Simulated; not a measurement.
We consider rock-salt NbC, described by LDA (PAW).

Total energies, extrapolated to zero smearing (they compare only within this program, potentials and cutoff; free atoms with spin allowed, lowest state found):

| system | energy (eV/atom) |
|---|---|
| rock-salt NbC, relaxed | -2343.4213 |
| free Nb atom | -4434.0918 |
| free C atom | -234.0436 |

### Question
Work out the cohesive energy per atom.

### Answer
E_coh = [1 × (-4434.0918) + 1 × (-234.0436)]/2 − (-2343.4213) = 9.35 eV/atom. The reference value is 8.26 eV/atom (measured, temperature not stated, as the source gives it; zero-point correction not stated; as tabulated in Vojvodic and Ruberto (2010), arXiv:1005.0508), a difference of +1.09 eV/atom.

The PAW data were made under PBE.

The program is a quantum-chemistry and plane-wave code.
